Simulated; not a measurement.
# Si2F+ (triplet): the correlation ladder, def2-QZVPP

How much of the correlation energy of Si2F+ (triplet) does each wave-function method recover here?

Method: def2-QZVPP, core rule «outside noble gas», up to 11 orbitals frozen; program: unnamed code, Gaussian basis.

Plan: UHF; ROHF; CCSD(T) on UHF.

2 further runs of the same task are left out: 2 set aside as unsound or not needed. Runs told in other sessions of the task aren't counted.

## Step 1: The system

The geometry is a PBE0/def2-TZVP stationary point (not a proven minimum) of the parent state, kept for this charge and spin.

3 atoms, charge 1, spin multiplicity 3.

Atoms are counted from 1 here; the program's logs count them from 0.

Bond lengths: F1–Si2 1.592 Å, Si2–Si3 2.130 Å. Angles: F1–Si2–Si3 180.0°.

In the tables R marks a restricted open-shell determinant and U an unrestricted one; energies count from the table's Hartree-Fock row.

## Step 2: UHF

Input file in.yaml:

```yaml
crystal:
  periodic: [false, false, false]
  atoms:
    - {symbol: F, position_ang: [0.000000, 0.000000, -1.771600]}
    - {symbol: Si, position_ang: [0.000000, 0.000000, -0.179400]}
    - {symbol: Si, position_ang: [0.000000, 0.000000, 1.951000]}
basis:
  gaussian: {orbitals: "def2-QZVPP.json"}
total_charge: 1
magnetization: {spin_polarized: true, initial_magnetization: 2}
hamiltonian: {xc: hf}
output: {orbitals: {seedname: orbitals}}
```

The run is started by

```
$ dft run in.yaml --threads 1 --pin off --events-out ev --progress --plain --max-ram 2393MiB
```

Output:

```text
Functional definition: HF
  name "HF"
  cite "Fock, Z. Phys. 61, 126 (1930) doi:10.1007/BF01340294"
  parent pbe
  exchange = exact_x
  correlation = 0
1080 factors; their error is unknown
mean field evaluation 1: about -18415.7315 eV, gradient 4.5e1 eV
mean field evaluation 2: about -18418.7268 eV, gradient 4.1e1 eV
mean field evaluation 4: about -18423.7064 eV, gradient 1.4e0 eV
mean field evaluation 8: about -18423.7570 eV, gradient 2.6e-1 eV
mean field evaluation 16: about -18415.7988 eV, gradient 4.5e1 eV
mean field evaluation 32: about -18417.2814 eV, gradient 6.6e0 eV
mean field evaluation 64: about -18415.8063 eV, gradient 8.3e0 eV
mean field -18423.82650207 eV, -677.0631358329 hartree, gradient 2.5e-5 eV, S^2 2.074835; 1 other end points of the search recorded, 0 dependent functions left out
reference -18423.82650207 eV, -677.0631358329 hartree; 19, 17 occupied and 178, 180 virtual orbitals, 1080 factors
Total energy: -18423.82650207 eV, -677.0631358329 hartree
```


From the report: ⟨S²⟩ of the determinant 2.075 (pure triplet: 2.00).

## Step 3: ROHF

Changes to in.yaml since step 2:

```diff
@@ -9,3 +9,3 @@
 total_charge: 1
-magnetization: {spin_polarized: true, initial_magnetization: 2}
+magnetization: {spin_polarized: false, initial_magnetization: 2}
 hamiltonian: {xc: hf}
```

Launched as before.

Output:

```text
Functional definition: HF
  name "HF"
  cite "Fock, Z. Phys. 61, 126 (1930) doi:10.1007/BF01340294"
  parent pbe
  exchange = exact_x
  correlation = 0
1080 factors; their error is unknown
mean field evaluation 1: about -18415.6063 eV, gradient 6.3e1 eV
mean field evaluation 2: about -18415.7482 eV, gradient 6.5e1 eV
mean field evaluation 4: about -18423.5622 eV, gradient 1.8e0 eV
mean field evaluation 8: about -18423.5948 eV, gradient 1.6e-1 eV
mean field evaluation 16: about -18353.6013 eV, gradient 1.3e2 eV
mean field evaluation 32: about -18417.5037 eV, gradient 1.1e1 eV
mean field -18423.65987945 eV, -677.0570125644 hartree, gradient 2.2e-5 eV, S^2 2.000000; 1 other end points of the search recorded, 0 dependent functions left out
reference -18423.65987945 eV, -677.0570125644 hartree; 19, 17 occupied and 178, 180 virtual orbitals, 1080 factors
Total energy: -18423.65987945 eV, -677.0570125644 hartree
```


## Step 4: CCSD(T) on UHF

Changes to in.yaml since step 3:

```diff
@@ -9,4 +9,3 @@
 total_charge: 1
-magnetization: {spin_polarized: false, initial_magnetization: 2}
-hamiltonian: {xc: hf}
-output: {orbitals: {seedname: orbitals}}
+magnetization: {spin_polarized: true, initial_magnetization: 2}
+correlation: {method: ccsd_t, electrons: outside_noble_gas}
```

The run is started by

```
$ dft run in.yaml --threads 4 --pin off --events-out ev --progress --plain --max-ram 9574MiB
```

Output (excerpt; [...] marks lines left out):

```text
Functional definition: HF
  name "HF"
  cite "Fock, Z. Phys. 61, 126 (1930) doi:10.1007/BF01340294"
  parent pbe
[...]
1187 factors; integrals over basis functions are off by at most 1.0e-3 eV
[...]
mean field -18423.82690928 eV, -677.0631507976 hartree, gradient 3.2e-6 eV, S^2 2.074835; 4 other end points of the search recorded, 0 dependent functions left out
11 core orbitals not correlated: weight in the atoms' cores, before any rotation towards them, 1.000 or more for the frozen orbitals, at most 0.000 for the correlated occupied ones
reference -18423.82690928 eV, -677.0631507976 hartree; 8, 6 occupied and 178, 180 virtual orbitals, 1187 factors
second order -11.77825697 eV of doubles, -0.00000000 eV of singles
cycle   1  -11.82791967 eV  change   -5.0e-2 eV  update   1.0e-1
[...]
cycle  13  -12.29435191 eV  change    2.8e-6 eV  update   8.5e-6
perturbative correction -0.56271700 eV, -0.0206794683 hartree
Total energy: -18436.68397819 eV, -677.5356393652 hartree
```


From the report: ⟨S²⟩ of the determinant 2.075 (pure triplet: 2.00); correlation -12.8571 eV; T1 0.028; largest double amplitude 0.07.

## Step 5: Misses and costs

No level here is safe as a reference; UCCSD(T) serves as a yardstick only. Rows without a time are mean-field rows or come out of runs for another level: lower rungs of the coupled-cluster runs, or the Hartree-Fock search.

| method | energy from the lowest ROHF (kJ/mol) | from UCCSD(T) (kJ/mol) | time |
| --- | --- | --- | --- |
| ROHF | 0.0 | +1256.6 |  |
| UHF | -16.1 | +1240.5 |  |
| UMP2 | -1152.5 | +104.1 |  |
| UCCSD | -1202.3 | +54.3 |  |
| UCCSD(T) | -1256.6 | 0 | 30 s |

## Step 6: Summary of results

| quantity | value |
| --- | --- |
| UCCSD(T) from the ROHF energy | -13.0241 eV |
| UMP2 from UCCSD(T) | +104.1 kJ/mol |

Run times: 3 timed runs behind this (inputs of 3 atoms) took 9.5 to 30 s of wall time each, on 1 to 4 threads of Arm Neoverse V1. Of these: CCSD(T)/def2-QZVPP, 30 s on 4 threads. The hosts were shared, so the times are rough. The program was a development build.
